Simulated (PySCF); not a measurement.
**AlSi (quartet): changing the method**

What do other methods print for AlSi (quartet)?

Program: PySCF 2.14.0. Level of theory: method and basis as typed in the scripts. These are calculated values, not measurements.

6 further runs of the same task are left out: 6 that didn't finish.

### Step 1. The starting structure

AlSi (quartet): 2 atoms, charge 0, spin multiplicity 4.

Bond lengths: Al1–Si2 2.310 Å.

### Step 2. The run that the others are compared with

input.py

```python
from pyscf import gto, scf, ci

mol = gto.M(
    atom='Al 0 0 0; Si 0 0 2.31',
    basis='crenbl',
    ecp={'Al': 'crenbl', 'Si': 'crenbl'},
    charge=0,
    spin=3,
    symmetry=True,
    verbose=4,
)
mf = scf.ROHF(mol)
mf.kernel()
ci.CISD(mf).kernel()
mf.dip_moment()
print('orbital energies (hartree):', mf.mo_energy[..., max(0, mol.nelec[1]-3):mol.nelec[0]+3].round(4))
```

Started as:

```
OMP_NUM_THREADS=1 python input.py
```

The log of this run is left out.

In short: E(SCF) = -5.587668 Eh, 13 cycles, E(CISD) − E(SCF) = -0.07244 Eh, μ = 1.35 D (of the SCF density).

The bond length is a typed value, not an optimised one. The quartet is typed in the script; nothing here shows that it is the ground state.

### Step 3. Pbe (ROKS)

Run 1 changes functional: none (Hartree–Fock) → pbe; SCF type: ROHF → ROKS; step after the SCF: cisd → analyze.

Edit input.py of step 2 so:

```diff
@@ -1,2 +1,2 @@
-from pyscf import gto, scf, ci
+from pyscf import gto, dft
 
@@ -11,5 +11,5 @@
 )
-mf = scf.ROHF(mol)
+mf = dft.ROKS(mol, xc='pbe')
 mf.kernel()
-ci.CISD(mf).kernel()
+mf.mulliken_pop()
 mf.dip_moment()
```

Started as:

```
OMP_NUM_THREADS=1 python input.py
```

The program printed:

```text
PySCF version 2.14.0

[INPUT] verbose = 4
[INPUT] num. atoms = 2
[INPUT] num. electrons = 7
[INPUT] charge = 0
[INPUT] spin (= nelec alpha-beta = 2S) = 3
[INPUT] symmetry True subgroup None
[INPUT] Mole.unit = angstrom
[INPUT] Symbol           X                Y                Z      unit          X                Y                Z       unit  Magmom
[INPUT]  1 Al     0.000000000000   0.000000000000   0.000000000000 AA    0.000000000000   0.000000000000   0.000000000000 Bohr   0.0
[INPUT]  2 Si     0.000000000000   0.000000000000   2.310000000000 AA    0.000000000000   0.000000000000   4.365267347745 Bohr   0.0

nuclear repulsion = 2.74897252425974
point group symmetry = Coov
symmetry origin: [0.         0.         2.26347196]
symmetry axis x: [1. 0. 0.]
symmetry axis y: [0. 1. 0.]
symmetry axis z: [0. 0. 1.]
num. orbitals of irrep A1 = 16
num. orbitals of irrep E1x = 8
num. orbitals of irrep E1y = 8
number of shells = 16
number of NR pGTOs = 32
number of NR cGTOs = 32
basis = crenbl
ecp = {'Al': 'crenbl', 'Si': 'crenbl'}

******** <class 'pyscf.dft.rks_symm.SymAdaptedROKS'> ********
method = SymAdaptedROKS
initial guess = minao
damping factor = 0
level_shift factor = 0
DIIS = <class 'pyscf.scf.diis.CDIIS'>
diis_start_cycle = 1
diis_space = 8
diis_damp = 0
SCF conv_tol = 1e-09
SCF conv_tol_grad = None
SCF max_cycles = 50
direct_scf = True
direct_scf_tol = 1e-13
num. doubly occ = 2  num. singly occ = 3
XC library pyscf.dft.libxc version 7.0.0
    S. Lehtola, C. Steigemann, M. J.T. Oliveira, and M. A.L. Marques.,  SoftwareX 7, 1–5 (2018)
XC functionals = pbe
    J. P. Perdew, K. Burke, and M. Ernzerhof.,  Phys. Rev. Lett. 77, 3865 (1996)
    J. P. Perdew, K. Burke, and M. Ernzerhof.,  Phys. Rev. Lett. 78, 1396 (1997)
    J. P. Perdew, K. Burke, and M. Ernzerhof.,  Phys. Rev. Lett. 77, 3865 (1996)
    J. P. Perdew, K. Burke, and M. Ernzerhof.,  Phys. Rev. Lett. 78, 1396 (1997)
radial grids:
    Treutler-Ahlrichs [JCP 102, 346 (1995); DOI:10.1063/1.469408] (M4) radial grids

becke partition: Becke, JCP 88, 2547 (1988); DOI:10.1063/1.454033
pruning grids: <function nwchem_prune>
grids dens level: 3
symmetrized grids: True
atomic radii adjust function: <function treutler_atomic_radii_adjust>
small_rho_cutoff = 0
Freeze 0 electrons in irreps []
    7 free electrons in irreps A1 E1x E1y
Set gradient conv threshold to 3.16228e-05
tot grids = 38360
init E= 0.169385820477727
HOMO (A1) = -0.173380678763608  LUMO (E1y) = -0.0757991174881978
cycle= 1 E= -5.77454609872154  delta_E= -5.94  |g|= 0.0693  |ddm|= 1.51
HOMO (A1) = -0.148520346947119  LUMO (E1y) = -0.062811279155226
cycle= 2 E= -5.72930847555059  delta_E= 0.0452  |g|= 0.199  |ddm|= 0.523
HOMO (A1) = -0.151925100687102  LUMO (E1y) = -0.0613512582688891
cycle= 3 E= -5.77894104722916  delta_E= -0.0496  |g|= 0.015  |ddm|= 0.413
HOMO (A1) = -0.151318448569165  LUMO (E1y) = -0.0615109151072756
cycle= 4 E= -5.77923036580052  delta_E= -0.000289  |g|= 0.000833  |ddm|= 0.0289
HOMO (A1) = -0.151696433255773  LUMO (E1y) = -0.0618628302230959
cycle= 5 E= -5.77923344455548  delta_E= -3.08e-06  |g|= 0.000491  |ddm|= 0.00654
HOMO (A1) = -0.15162116194894  LUMO (E1y) = -0.061787812180294
cycle= 6 E= -5.77923401399462  delta_E= -5.69e-07  |g|= 0.000111  |ddm|= 0.0028
HOMO (A1) = -0.151643285913638  LUMO (E1y) = -0.0618094787841118
cycle= 7 E= -5.77923404844618  delta_E= -3.45e-08  |g|= 2.09e-05  |ddm|= 0.00119
HOMO (A1) = -0.151644810872864  LUMO (E1y) = -0.0618102461536153
cycle= 8 E= -5.7792340491246  delta_E= -6.78e-10  |g|= 5.63e-06  |ddm|= 0.000121
HOMO (A1) = -0.151644681710005  LUMO (E1y) = -0.0618092615996923
Extra cycle  E= -5.77923404873638  delta_E= 3.88e-10  |g|= 1.84e-05  |ddm|= 4.9e-05
converged SCF energy = -5.77923404873638
 ** Mulliken pop  **
pop of  0 Al 3s          -0.00003
pop of  0 Al 4s          -0.15095
pop of  0 Al 5s           1.43108
pop of  0 Al 6s           0.50260
pop of  0 Al 3px         -0.00011
pop of  0 Al 3py         -0.00011
pop of  0 Al 3pz         -0.00036
pop of  0 Al 4px         -0.00123
pop of  0 Al 4py         -0.00123
pop of  0 Al 4pz         -0.00301
pop of  0 Al 5px          0.15260
pop of  0 Al 5py          0.15260
pop of  0 Al 5pz          0.39972
pop of  0 Al 6px          0.13355
pop of  0 Al 6py          0.13355
pop of  0 Al 6pz          0.05965
pop of  1 Si 3s           0.00002
pop of  1 Si 4s          -0.18764
pop of  1 Si 5s           1.24031
pop of  1 Si 6s           0.91044
pop of  1 Si 3px         -0.00019
pop of  1 Si 3py         -0.00019
pop of  1 Si 3pz         -0.00027
pop of  1 Si 4px         -0.00328
pop of  1 Si 4py         -0.00328
pop of  1 Si 4pz         -0.00456
pop of  1 Si 5px          0.30835
pop of  1 Si 5py          0.30835
pop of  1 Si 5pz          0.44754
pop of  1 Si 6px          0.41031
pop of  1 Si 6py          0.41031
pop of  1 Si 6pz          0.35547
 ** Mulliken atomic charges  **
charge of    0Al =      0.19169
charge of    1Si =     -0.19169
Dipole moment(X, Y, Z, Debye):  0.00000,  0.00000, -1.16373
orbital energies (hartree): [-0.4359 -0.2694 -0.1625 -0.1625 -0.1516 -0.0618 -0.0618  0.029 ]
```

Run time: 1.4 s. Hardware: 1 thread of Intel Xeon Platinum 8488C, shared host; peak memory 0.16 GiB.

Result: E(SCF) = -5.779234 Eh, 8 cycles, μ = 1.16 D.

### Step 4. Hf,lyp (ROKS)

Run 2 changes functional: none (Hartree–Fock) → hf,lyp; SCF type: ROHF → ROKS; step after the SCF: cisd → analyze.

Edit input.py of step 2 so:

```diff
@@ -1,2 +1,2 @@
-from pyscf import gto, scf, ci
+from pyscf import gto, dft
 
@@ -11,5 +11,5 @@
 )
-mf = scf.ROHF(mol)
+mf = dft.ROKS(mol, xc='hf,lyp')
 mf.kernel()
-ci.CISD(mf).kernel()
+mf.mulliken_pop()
 mf.dip_moment()
```

Started as:

```
OMP_NUM_THREADS=1 python input.py
```

The program printed:

```text
PySCF version 2.14.0

[INPUT] verbose = 4
[INPUT] num. atoms = 2
[INPUT] num. electrons = 7
[INPUT] charge = 0
[INPUT] spin (= nelec alpha-beta = 2S) = 3
[INPUT] symmetry True subgroup None
[INPUT] Mole.unit = angstrom
[INPUT] Symbol           X                Y                Z      unit          X                Y                Z       unit  Magmom
[INPUT]  1 Al     0.000000000000   0.000000000000   0.000000000000 AA    0.000000000000   0.000000000000   0.000000000000 Bohr   0.0
[INPUT]  2 Si     0.000000000000   0.000000000000   2.310000000000 AA    0.000000000000   0.000000000000   4.365267347745 Bohr   0.0

nuclear repulsion = 2.74897252425974
point group symmetry = Coov
symmetry origin: [0.         0.         2.26347196]
symmetry axis x: [1. 0. 0.]
symmetry axis y: [0. 1. 0.]
symmetry axis z: [0. 0. 1.]
num. orbitals of irrep A1 = 16
num. orbitals of irrep E1x = 8
num. orbitals of irrep E1y = 8
number of shells = 16
number of NR pGTOs = 32
number of NR cGTOs = 32
basis = crenbl
ecp = {'Al': 'crenbl', 'Si': 'crenbl'}

******** <class 'pyscf.dft.rks_symm.SymAdaptedROKS'> ********
method = SymAdaptedROKS
initial guess = minao
damping factor = 0
level_shift factor = 0
DIIS = <class 'pyscf.scf.diis.CDIIS'>
diis_start_cycle = 1
diis_space = 8
diis_damp = 0
SCF conv_tol = 1e-09
SCF conv_tol_grad = None
SCF max_cycles = 50
direct_scf = True
direct_scf_tol = 1e-13
num. doubly occ = 2  num. singly occ = 3
XC library pyscf.dft.libxc version 7.0.0
    S. Lehtola, C. Steigemann, M. J.T. Oliveira, and M. A.L. Marques.,  SoftwareX 7, 1–5 (2018)
XC functionals = hf,lyp
    C. Lee, W. Yang, and R. G. Parr.,  Phys. Rev. B 37, 785 (1988)
    B. Miehlich, A. Savin, H. Stoll, and H. Preuss.,  Chem. Phys. Lett. 157, 200 (1989)
radial grids:
    Treutler-Ahlrichs [JCP 102, 346 (1995); DOI:10.1063/1.469408] (M4) radial grids

becke partition: Becke, JCP 88, 2547 (1988); DOI:10.1063/1.454033
pruning grids: <function nwchem_prune>
grids dens level: 3
symmetrized grids: True
atomic radii adjust function: <function treutler_atomic_radii_adjust>
small_rho_cutoff = 0
Freeze 0 electrons in irreps []
    7 free electrons in irreps A1 E1x E1y
Set gradient conv threshold to 3.16228e-05
tot grids = 38360
init E= 0.468334912572774
HOMO (A1) = -0.128805360457845  LUMO (E1y) = 0.00887534975879026
cycle= 1 E= -5.68724685909109  delta_E= -6.16  |g|= 0.325  |ddm|= 1.51
HOMO (E1y) = -0.159547928860464  LUMO (E1y) = 0.0274440710564689
cycle= 2 E= -5.69947002154631  delta_E= -0.0122  |g|= 0.0317  |ddm|= 0.276
HOMO (A1) = -0.16151142657761  LUMO (E1y) = 0.0395255048189253
cycle= 3 E= -5.70047021849228  delta_E= -0.001  |g|= 0.0289  |ddm|= 0.133
HOMO (E1y) = -0.154743336390936  LUMO (E1y) = 0.0353788974877845
cycle= 4 E= -5.70151449783937  delta_E= -0.00104  |g|= 0.00679  |ddm|= 0.0713
HOMO (E1y) = -0.155291814853096  LUMO (E1y) = 0.0340328846271138
cycle= 5 E= -5.70185710605799  delta_E= -0.000343  |g|= 0.00415  |ddm|= 0.0411
HOMO (E1y) = -0.15375418201231  LUMO (E1y) = 0.0333951647288891
cycle= 6 E= -5.70205803125928  delta_E= -0.000201  |g|= 0.00261  |ddm|= 0.046
HOMO (E1y) = -0.154086684055271  LUMO (E1y) = 0.0331629368452507
cycle= 7 E= -5.70211833384348  delta_E= -6.03e-05  |g|= 0.000839  |ddm|= 0.0391
HOMO (E1y) = -0.15417406424013  LUMO (E1y) = 0.0333364990052957
cycle= 8 E= -5.7021229880278  delta_E= -4.65e-06  |g|= 7.92e-05  |ddm|= 0.0137
HOMO (E1y) = -0.154192667759928  LUMO (E1y) = 0.0332877933968646
cycle= 9 E= -5.7021230060569  delta_E= -1.8e-08  |g|= 9.63e-06  |ddm|= 0.00087
HOMO (E1y) = -0.154193854982834  LUMO (E1y) = 0.0332911592817863
cycle= 10 E= -5.70212300623242  delta_E= -1.76e-10  |g|= 2.57e-06  |ddm|= 7e-05
HOMO (E1y) = -0.154193183181926  LUMO (E1y) = 0.0332908060702339
Extra cycle  E= -5.70212300624901  delta_E= -1.66e-11  |g|= 1.58e-06  |ddm|= 1.07e-05
converged SCF energy = -5.70212300624901
 ** Mulliken pop  **
pop of  0 Al 3s          -0.00008
pop of  0 Al 4s          -0.15024
pop of  0 Al 5s           1.43965
pop of  0 Al 6s           0.55104
pop of  0 Al 3px         -0.00007
pop of  0 Al 3py         -0.00007
pop of  0 Al 3pz         -0.00041
pop of  0 Al 4px         -0.00061
pop of  0 Al 4py         -0.00061
pop of  0 Al 4pz         -0.00260
pop of  0 Al 5px          0.08767
pop of  0 Al 5py          0.08767
pop of  0 Al 5pz          0.40560
pop of  0 Al 6px          0.08331
pop of  0 Al 6py          0.08331
pop of  0 Al 6pz          0.06514
pop of  1 Si 3s          -0.00002
pop of  1 Si 4s          -0.17544
pop of  1 Si 5s           1.14462
pop of  1 Si 6s           0.97037
pop of  1 Si 3px         -0.00024
pop of  1 Si 3py         -0.00024
pop of  1 Si 3pz         -0.00027
pop of  1 Si 4px         -0.00326
pop of  1 Si 4py         -0.00326
pop of  1 Si 4pz         -0.00399
pop of  1 Si 5px          0.34226
pop of  1 Si 5py          0.34226
pop of  1 Si 5pz          0.41695
pop of  1 Si 6px          0.49096
pop of  1 Si 6py          0.49096
pop of  1 Si 6pz          0.33970
 ** Mulliken atomic charges  **
charge of    0Al =      0.35134
charge of    1Si =     -0.35134
Dipole moment(X, Y, Z, Debye):  0.00000,  0.00000, -1.80291
orbital energies (hartree): [-0.6438 -0.3988 -0.1619 -0.1542 -0.1542  0.0333  0.0333  0.1137]
```

Run time: 1.7 s. Hardware: 1 thread of Intel Xeon Platinum 8488C, shared host.

Result: E(SCF) = -5.702123 Eh, 10 cycles, μ = 1.80 D.

### Step 5. M062x (ROKS)

Run 3 changes functional: none (Hartree–Fock) → m062x; SCF type: ROHF → ROKS; step after the SCF: cisd → analyze.

Edit input.py of step 2 so:

```diff
@@ -1,2 +1,2 @@
-from pyscf import gto, scf, ci
+from pyscf import gto, dft
 
@@ -11,5 +11,5 @@
 )
-mf = scf.ROHF(mol)
+mf = dft.ROKS(mol, xc='m062x')
 mf.kernel()
-ci.CISD(mf).kernel()
+mf.mulliken_pop()
 mf.dip_moment()
```

Started as:

```
OMP_NUM_THREADS=1 python input.py
```

The program printed:

```text
PySCF version 2.14.0

[INPUT] verbose = 4
[INPUT] num. atoms = 2
[INPUT] num. electrons = 7
[INPUT] charge = 0
[INPUT] spin (= nelec alpha-beta = 2S) = 3
[INPUT] symmetry True subgroup None
[INPUT] Mole.unit = angstrom
[INPUT] Symbol           X                Y                Z      unit          X                Y                Z       unit  Magmom
[INPUT]  1 Al     0.000000000000   0.000000000000   0.000000000000 AA    0.000000000000   0.000000000000   0.000000000000 Bohr   0.0
[INPUT]  2 Si     0.000000000000   0.000000000000   2.310000000000 AA    0.000000000000   0.000000000000   4.365267347745 Bohr   0.0

nuclear repulsion = 2.74897252425974
point group symmetry = Coov
symmetry origin: [0.         0.         2.26347196]
symmetry axis x: [1. 0. 0.]
symmetry axis y: [0. 1. 0.]
symmetry axis z: [0. 0. 1.]
num. orbitals of irrep A1 = 16
num. orbitals of irrep E1x = 8
num. orbitals of irrep E1y = 8
number of shells = 16
number of NR pGTOs = 32
number of NR cGTOs = 32
basis = crenbl
ecp = {'Al': 'crenbl', 'Si': 'crenbl'}

******** <class 'pyscf.dft.rks_symm.SymAdaptedROKS'> ********
method = SymAdaptedROKS
initial guess = minao
damping factor = 0
level_shift factor = 0
DIIS = <class 'pyscf.scf.diis.CDIIS'>
diis_start_cycle = 1
diis_space = 8
diis_damp = 0
SCF conv_tol = 1e-09
SCF conv_tol_grad = None
SCF max_cycles = 50
direct_scf = True
direct_scf_tol = 1e-13
num. doubly occ = 2  num. singly occ = 3
XC library pyscf.dft.libxc version 7.0.0
    S. Lehtola, C. Steigemann, M. J.T. Oliveira, and M. A.L. Marques.,  SoftwareX 7, 1–5 (2018)
XC functionals = m062x
    Y. Zhao and D. G. Truhlar.,  Theor. Chem. Acc. 120, 215 (2008)
    Y. Zhao and D. G. Truhlar.,  Theor. Chem. Acc. 120, 215 (2008)
radial grids:
    Treutler-Ahlrichs [JCP 102, 346 (1995); DOI:10.1063/1.469408] (M4) radial grids

becke partition: Becke, JCP 88, 2547 (1988); DOI:10.1063/1.454033
pruning grids: <function nwchem_prune>
grids dens level: 3
symmetrized grids: True
atomic radii adjust function: <function treutler_atomic_radii_adjust>
small_rho_cutoff = 0
Freeze 0 electrons in irreps []
    7 free electrons in irreps A1 E1x E1y
Set gradient conv threshold to 3.16228e-05
tot grids = 38360
init E= 0.289849973700575
HOMO (A1) = -0.14337501813933  LUMO (E1y) = -0.0299110976427163
cycle= 1 E= -5.71221877348214  delta_E=   -6  |g|= 0.105  |ddm|= 1.52
HOMO (E1y) = -0.15660332814522  LUMO (E1y) = -0.0137563199765735
cycle= 2 E= -5.7127652248704  delta_E= -0.000546  |g|= 0.0544  |ddm|= 0.298
HOMO (A1) = -0.15545322909289  LUMO (E1y) = -0.00258028808038743
cycle= 3 E= -5.71377662636666  delta_E= -0.00101  |g|= 0.0482  |ddm|= 0.246
HOMO (E1y) = -0.150978478285661  LUMO (E1y) = -0.00306017675662151
cycle= 4 E= -5.71662875862525  delta_E= -0.00285  |g|= 0.00324  |ddm|= 0.118
HOMO (E1y) = -0.151951046750765  LUMO (E1y) = -0.00306789894342338
cycle= 5 E= -5.7166657248967  delta_E= -3.7e-05  |g|= 0.00165  |ddm|= 0.0145
HOMO (E1y) = -0.151273735690442  LUMO (E1y) = -0.0022913308957776
cycle= 6 E= -5.71669236792961  delta_E= -2.66e-05  |g|= 0.000703  |ddm|= 0.0185
HOMO (E1y) = -0.151192638815286  LUMO (E1y) = -0.00212762888986048
cycle= 7 E= -5.7166965142847  delta_E= -4.15e-06  |g|= 0.000173  |ddm|= 0.0118
HOMO (E1y) = -0.151265575928066  LUMO (E1y) = -0.0021486845883131
cycle= 8 E= -5.71669654839423  delta_E= -3.41e-08  |g|= 2.98e-05  |ddm|= 0.000563
HOMO (E1y) = -0.151262031054778  LUMO (E1y) = -0.00213532262110247
cycle= 9 E= -5.71669655025068  delta_E= -1.86e-09  |g|= 3.09e-06  |ddm|= 0.000292
HOMO (E1y) = -0.151263022332367  LUMO (E1y) = -0.00213765802146096
cycle= 10 E= -5.71669655027153  delta_E= -2.09e-11  |g|= 4.58e-07  |ddm|= 2.33e-05
HOMO (E1y) = -0.15126321455584  LUMO (E1y) = -0.0021376222341794
Extra cycle  E= -5.71669655027162  delta_E= -8.7e-14  |g|= 5.79e-07  |ddm|= 2.42e-06
converged SCF energy = -5.71669655027162
 ** Mulliken pop  **
pop of  0 Al 3s          -0.00004
pop of  0 Al 4s          -0.14914
pop of  0 Al 5s           1.40063
pop of  0 Al 6s           0.57696
pop of  0 Al 3px         -0.00011
pop of  0 Al 3py         -0.00011
pop of  0 Al 3pz         -0.00040
pop of  0 Al 4px         -0.00092
pop of  0 Al 4py         -0.00092
pop of  0 Al 4pz         -0.00260
pop of  0 Al 5px          0.12700
pop of  0 Al 5py          0.12700
pop of  0 Al 5pz          0.39094
pop of  0 Al 6px          0.11927
pop of  0 Al 6py          0.11927
pop of  0 Al 6pz          0.06554
pop of  1 Si 3s           0.00000
pop of  1 Si 4s          -0.18156
pop of  1 Si 5s           1.18815
pop of  1 Si 6s           0.93814
pop of  1 Si 3px         -0.00023
pop of  1 Si 3py         -0.00023
pop of  1 Si 3pz         -0.00030
pop of  1 Si 4px         -0.00298
pop of  1 Si 4py         -0.00298
pop of  1 Si 4pz         -0.00395
pop of  1 Si 5px          0.31520
pop of  1 Si 5py          0.31520
pop of  1 Si 5pz          0.42963
pop of  1 Si 6px          0.44277
pop of  1 Si 6py          0.44277
pop of  1 Si 6pz          0.34800
 ** Mulliken atomic charges  **
charge of    0Al =      0.22765
charge of    1Si =     -0.22765
Dipole moment(X, Y, Z, Debye):  0.00000,  0.00000, -1.45721
orbital energies (hartree): [-0.5274 -0.3315 -0.152  -0.1513 -0.1513 -0.0021 -0.0021  0.0506]
```

It took 2.5 s on 1 thread of Intel Xeon Platinum 8488C, shared host.

This run: E(SCF) = -5.716697 Eh, 10 cycles, μ = 1.46 D.

### Step 6. Side by side

```
          run  E(SCF) (hartree)  from base (eV)  cycles  SCF dipole (D)               after the SCF
         base         -5.587668               0      13            1.35  CISD correlation -1.971 eV
   pbe (ROKS)         -5.779234  not comparable       8            1.16                         n/a
hf,lyp (ROKS)         -5.702123  not comparable      10            1.80                         n/a
 m062x (ROKS)         -5.716697  not comparable      10            1.46                         n/a
```

Wall time on 1 thread of Intel Xeon Platinum 8488C, shared host, start-up included: base 0.99 s; pbe (ROKS) 1.4 s; hf,lyp (ROKS) 1.7 s; m062x (ROKS) 2.5 s.

What this shows: Total energies of different functionals can't be compared with each other; differences within one functional can.
